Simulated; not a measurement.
With PBE+D3(BJ) (plane waves, PAW), MoSe2 in the hexagonal phase (P6_3/mmc; Mo on 2c, Se on 4f) relaxes to a = 3.277 Å, c = 12.733 Å. Mo has 6 nearest neighbours from 2.53 Å (trigonal prismatic); Se has 3 nearest neighbours from 2.53 Å (trigonal pyramidal). Its formation energy from the elements is -0.68 eV/atom, with no fitted shifts.

The Kohn–Sham gap is 0.74 eV (indirect). The valence maximum lies at Γ and the conduction minimum on the K–Γ line, 45 % of the way from K (6 equivalent valleys). HSE06 on the same cell gives 1.21 eV. Gap from PBE+D3(BJ) with spin–orbit coupling: 0.73 eV. The electron mass is 0.47, 0.47, 0.67 mₑ (principal values). The hole mass is 0.75, 0.75, 1.6 mₑ (principal values).

An equation-of-state fit gives a bulk modulus of 45.4 GPa. The relaxed-ion elastic constants in GPa are C11 = 185, C12 = 40.9, C13 = 13.1, C33 = 64.7, C44 = 22.2. The elastic constants imply a Debye temperature near 293 K. Perturbation theory gives ε∞ = 17.1 (xx = yy), 8.88 (zz). Letting the ions move raises it to ε0 = 17.6 (xx = yy), 9.02 (zz). Born charges are Mo -1.56, Se +0.78 e. The phonon dispersion is stable (no imaginary branch). Without the LO–TO term the highest mode at Γ lies at 350 cm⁻¹. Bader charges are Mo +0.96, Se -0.48 e.

Measured, for comparison: gap (eV) 1.09 [bulk 2H; room temperature; as given in Carlos M. O. Bastos, Rafael Besse, Juarez L. F. Da Silva et al., Physical Review Materials (2019), arXiv:1903.08112] against 0.74 (0.73 with spin–orbit coupling); HSE06 1.21; a (Å) 3.289 [room temperature; 300 K; as given in arXiv:1605.07067] against 3.277; c (Å) 12.927 [room temperature; 300 K; as given in arXiv:1605.07067] against 12.733. The calculation is for a static lattice.

The PBE+D3(BJ) relaxation kept the symmetry of its start. No spin polarisation was allowed. The references are the lowest solids computed at this level, not always the standard phases. Scalar-relativistic: spin–orbit coupling is off unless named, which matters more the heavier the elements.

Potentials: the later of the program's two PAW sets.
